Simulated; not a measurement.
**BF+ (doublet): wave-function methods side by side at distance B1–F2 = 0.956 Å, 6-31G**

How much of the correlation energy of BF+ (doublet) does each wave-function method recover here?

Method: 6-31G, core rule «outside noble gas», up to 2 orbitals frozen; program: unnamed code, Gaussian basis.

The runs, in order: UHF; CCSD(T) on ROHF; CCSD(T) on UHF; BCCD(T) on ROHF; CISD as a restricted active space (open shells left free, so some higher excitations enter); CCSDT(Q) on ROHF; CCSDT(Q) on UHF; CISDTQ; CCSDTQ on ROHF; CCSDTQ on UHF; CASSCF and MRCISD+Q, 3 electrons in 3 orbitals; CASSCF and NEVPT2, 3 electrons in 3 orbitals; Full CI.

30 further runs of the same task are left out: 8 for a known fault of the program, 14 that didn't finish, 8 set aside as unsound or not needed. Runs told in other sessions of the task aren't counted.

### 1 The system

The geometry derives from a PBE0/def2-TZVP stationary point (not a proven minimum). One bond is set to the value named and the two fragments are kept rigid.

2 atoms, charge 1, spin multiplicity 2.

Atoms are counted from 1 here; the program's logs count them from 0.

Bond lengths: B1–F2 0.956 Å.

In the tables R marks a restricted open-shell determinant and U an unrestricted one; 'pair' is the active space of 3 electrons in 3 orbitals; energies count from the table's Hartree-Fock row.

### 2 UHF

The input, in.yaml:

```yaml
crystal:
  periodic: [false, false, false]
  atoms:
    - {symbol: B, position_ang: [0.000000, 0.000000, 0.000000]}
    - {symbol: F, position_ang: [0.000000, 0.000000, 0.956000]}
basis:
  gaussian: {orbitals: 6-31G}
total_charge: 1
magnetization: {spin_polarized: true, initial_magnetization: 1}
hamiltonian: {xc: hf}
output: {orbitals: {seedname: orbitals}}
```

Launch:

```bash
$ dft run in.yaml --threads 1 --pin off --events-out ev --progress --plain --max-ram 2393MiB
```

The program printed:

```text
Functional definition: HF
  name "HF"
  cite "Fock, Z. Phys. 61, 126 (1930) doi:10.1007/BF01340294"
  parent pbe
  exchange = exact_x
  correlation = 0
202 factors; integrals over basis functions are off by at most 8.8e-5 eV
mean field evaluation 1: about -3353.8089 eV, gradient 4.4e1 eV
mean field evaluation 2: about -3353.8300 eV, gradient 4.4e1 eV
mean field evaluation 4: about -3360.2346 eV, gradient 1.9e0 eV
mean field evaluation 8: about -3360.2791 eV, gradient 1.1e-3 eV
mean field -3360.27907758 eV, -123.4879784223 hartree, gradient 3.2e-5 eV, S^2 0.755779; 0 other end points of the search recorded, 0 dependent functions left out
reference -3360.27907758 eV, -123.4879784223 hartree; 7, 6 occupied and 11, 12 virtual orbitals, 202 factors
Total energy: -3360.27907758 eV, -123.4879784223 hartree
```

It took 0.12 s on 1 thread of Arm Neoverse N1, shared host.

From the report: ⟨S²⟩ of the determinant 0.756 (pure doublet: 0.75).

### 3 CCSD(T) on ROHF

The input, in.yaml:

```yaml
crystal:
  periodic: [false, false, false]
  atoms:
    - {symbol: B, position_ang: [0.000000, 0.000000, 0.000000]}
    - {symbol: F, position_ang: [0.000000, 0.000000, 0.956000]}
basis:
  gaussian: {orbitals: 6-31G}
total_charge: 1
magnetization: {spin_polarized: false, initial_magnetization: 1}
correlation: {method: ccsd_t, electrons: outside_noble_gas}
```

Launched as before.

The program printed, shortened:

```text
Functional definition: HF
  name "HF"
  cite "Fock, Z. Phys. 61, 126 (1930) doi:10.1007/BF01340294"
  parent pbe
[...]
202 factors; integrals over basis functions are off by at most 8.8e-5 eV
[...]
mean field -3360.24082924 eV, -123.4865728216 hartree, gradient 1.0e-6 eV, S^2 0.750000; 0 other end points of the search recorded, 0 dependent functions left out
2 core orbitals not correlated: weight in the atoms' cores, before any rotation towards them, 1.000 or more for the frozen orbitals, at most 0.000 for the correlated occupied ones
reference -3360.24082924 eV, -123.4865728216 hartree; 5, 4 occupied and 11, 12 virtual orbitals, 202 factors
second order -3.77235067 eV of doubles, -0.01692441 eV of singles
cycle   1  -3.67364086 eV  change    1.2e-1 eV  update   5.8e-2
[...]
cycle   9  -3.83465889 eV  change   -1.8e-6 eV  update   3.8e-6
perturbative correction -0.07513189 eV, -0.0027610459 hartree
Total energy: -3364.15062002 eV, -123.6302549826 hartree
```

Run time: 0.42 s. Hardware: 1 thread of Arm Neoverse N1, shared host.

From the report: correlation -3.9098 eV; T1 0.018; largest double amplitude 0.04.

### 4 CCSD(T) on UHF

in.yaml, as its differences from that of step 3:

```diff
@@ -8,3 +8,3 @@
 total_charge: 1
-magnetization: {spin_polarized: false, initial_magnetization: 1}
+magnetization: {spin_polarized: true, initial_magnetization: 1}
 correlation: {method: ccsd_t, electrons: outside_noble_gas}
```

The command is unchanged.

The program printed, shortened:

```text
Functional definition: HF
  name "HF"
  cite "Fock, Z. Phys. 61, 126 (1930) doi:10.1007/BF01340294"
  parent pbe
[...]
202 factors; integrals over basis functions are off by at most 8.8e-5 eV
[...]
mean field -3360.27907758 eV, -123.4879784223 hartree, gradient 1.5e-6 eV, S^2 0.755779; 0 other end points of the search recorded, 0 dependent functions left out
2 core orbitals not correlated: weight in the atoms' cores, before any rotation towards them, 1.000 or more for the frozen orbitals, at most 0.000 for the correlated occupied ones
reference -3360.27907758 eV, -123.4879784223 hartree; 5, 4 occupied and 11, 12 virtual orbitals, 202 factors
second order -3.76816934 eV of doubles, -0.00000000 eV of singles
cycle   1  -3.64185955 eV  change    1.3e-1 eV  update   5.6e-2
[...]
cycle   9  -3.79573667 eV  change   -2.9e-6 eV  update   4.0e-6
perturbative correction -0.07580357 eV, -0.0027857297 hartree
Total energy: -3364.15061783 eV, -123.6302549019 hartree
```

Run time: 0.42 s. Hardware: 1 thread of Arm Neoverse N1, shared host.

From the report: ⟨S²⟩ of the determinant 0.756 (pure doublet: 0.75); correlation -3.8715 eV; T1 0.014; largest double amplitude 0.04.

### 5 BCCD(T) on ROHF

in.yaml, as its differences from that of step 4:

```diff
@@ -8,3 +8,3 @@
 total_charge: 1
-magnetization: {spin_polarized: true, initial_magnetization: 1}
-correlation: {method: ccsd_t, electrons: outside_noble_gas}
+magnetization: {spin_polarized: false, initial_magnetization: 1}
+correlation: {method: bccd_t, electrons: outside_noble_gas}
```

Launched as before.

The program printed, shortened:

```text
Functional definition: HF
  name "HF"
  cite "Fock, Z. Phys. 61, 126 (1930) doi:10.1007/BF01340294"
  parent pbe
[...]
202 factors; integrals over basis functions are off by at most 8.8e-5 eV
[...]
mean field -3360.24082924 eV, -123.4865728216 hartree, gradient 1.0e-6 eV, S^2 0.750000; 0 other end points of the search recorded, 0 dependent functions left out
2 core orbitals not correlated: weight in the atoms' cores, before any rotation towards them, 1.000 or more for the frozen orbitals, at most 0.000 for the correlated occupied ones
reference -3360.24082924 eV, -123.4865728216 hartree; 5, 4 occupied and 11, 12 virtual orbitals, 202 factors
second order -3.77235067 eV of doubles, -0.01692441 eV of singles
cycle   1  -3.66705587 eV  change    1.2e-1 eV  update   5.8e-2
[...]
cycle  10  -3.81296281 eV  change    1.5e-6 eV  update   1.6e-6
perturbative correction -0.09903602 eV, -0.0036395066 hartree
Total energy: -3364.15282807 eV, -123.6303361269 hartree
```

It took 0.57 s on 1 thread of Arm Neoverse N1, shared host.

From the report: correlation -3.9120 eV; largest double amplitude 0.04.

### 6 CISD as a restricted active space (open shells left free, so some higher excitations enter)

in.yaml, as its differences from that of step 5:

```diff
@@ -9,2 +9,2 @@
 magnetization: {spin_polarized: false, initial_magnetization: 1}
-correlation: {method: bccd_t, electrons: outside_noble_gas}
+correlation: {active_space: {ras: {orbitals: [4, 1, 11], electrons: 9, max_holes: 2, max_particles: 2}, fixed_orbitals: true}}
```

Same command.

The program printed:

```text
Functional definition: HF
  name "HF"
  cite "Fock, Z. Phys. 61, 126 (1930) doi:10.1007/BF01340294"
  parent pbe
  exchange = exact_x
  correlation = 0
202 factors; integrals over basis functions are off by at most 8.8e-5 eV
mean field evaluation 1: about -3353.8486 eV, gradient 6.1e1 eV
mean field evaluation 2: about -3353.8687 eV, gradient 6.1e1 eV
mean field evaluation 4: about -3360.2326 eV, gradient 1.2e0 eV
mean field evaluation 8: about -3360.2408 eV, gradient 3.4e-3 eV
mean field -3360.24082924 eV, -123.4865728216 hartree, gradient 1.0e-6 eV, S^2 0.750000; 0 other end points of the search recorded, 0 dependent functions left out
reference -3360.24082924 eV, -123.4865728216 hartree; 7, 6 occupied and 11, 12 virtual orbitals, 202 factors
state -3363.95529458 eV, -123.6230769052 hartree
Total energy: -3363.95529458 eV, -123.6230769052 hartree
```

It took 0.78 s on 1 thread of Arm Neoverse N1, shared host.

From the report: 1,454 determinants.

### 7 CCSDT(Q) on ROHF

in.yaml, as its differences from that of step 6:

```diff
@@ -9,2 +9,2 @@
 magnetization: {spin_polarized: false, initial_magnetization: 1}
-correlation: {active_space: {ras: {orbitals: [4, 1, 11], electrons: 9, max_holes: 2, max_particles: 2}, fixed_orbitals: true}}
+correlation: {method: ccsdt_q, electrons: outside_noble_gas}
```

The command is unchanged.

The program printed, shortened:

```text
Functional definition: HF
  name "HF"
  cite "Fock, Z. Phys. 61, 126 (1930) doi:10.1007/BF01340294"
  parent pbe
[...]
342 factors; integrals over basis functions are off by at most 9.6e-8 eV
[...]
mean field -3360.24095272 eV, -123.4865773594 hartree, gradient 1.0e-6 eV, S^2 0.750000; 0 other end points of the search recorded, 0 dependent functions left out
2 core orbitals not correlated: weight in the atoms' cores, before any rotation towards them, 1.000 or more for the frozen orbitals, at most 0.000 for the correlated occupied ones
reference -3360.24095272 eV, -123.4865773594 hartree; 5, 4 occupied and 11, 12 virtual orbitals, 342 factors
second order -3.77240571 eV of doubles, -0.01692447 eV of singles
cycle   1  -3.67368024 eV  change    1.2e-1 eV  update   6.3e-2
[...]
cycle  12  -3.91692536 eV  change   -1.1e-7 eV  update   1.0e-6
perturbative correction -0.00222804 eV, -0.0000818790 hartree
Total energy: -3364.16010613 eV, -123.6306035906 hartree
```

Run time: 4.2 s. Hardware: 1 thread of Arm Neoverse N1, shared host.

From the report: correlation -3.9192 eV; T1 0.016; largest double amplitude 0.04.

### 8 CCSDT(Q) on UHF

in.yaml, as its differences from that of step 7:

```diff
@@ -8,3 +8,3 @@
 total_charge: 1
-magnetization: {spin_polarized: false, initial_magnetization: 1}
+magnetization: {spin_polarized: true, initial_magnetization: 1}
 correlation: {method: ccsdt_q, electrons: outside_noble_gas}
```

Same command.

The program printed, shortened:

```text
Functional definition: HF
  name "HF"
  cite "Fock, Z. Phys. 61, 126 (1930) doi:10.1007/BF01340294"
  parent pbe
[...]
342 factors; integrals over basis functions are off by at most 9.6e-8 eV
[...]
mean field -3360.27920105 eV, -123.4879829597 hartree, gradient 1.5e-6 eV, S^2 0.755779; 0 other end points of the search recorded, 0 dependent functions left out
2 core orbitals not correlated: weight in the atoms' cores, before any rotation towards them, 1.000 or more for the frozen orbitals, at most 0.000 for the correlated occupied ones
reference -3360.27920105 eV, -123.4879829597 hartree; 5, 4 occupied and 11, 12 virtual orbitals, 342 factors
second order -3.76822436 eV of doubles, -0.00000000 eV of singles
cycle   1  -3.64189909 eV  change    1.3e-1 eV  update   6.1e-2
[...]
cycle  12  -3.87862377 eV  change   -1.3e-8 eV  update   1.0e-6
perturbative correction -0.00358962 eV, -0.0001319163 hartree
Total energy: -3364.16141445 eV, -123.6306516705 hartree
```

It took 3.6 s on 1 thread of Arm Neoverse N1, shared host.

From the report: ⟨S²⟩ of the determinant 0.756 (pure doublet: 0.75); correlation -3.8822 eV; T1 0.012; largest double amplitude 0.04.

(Continued in part 2 of 2.)
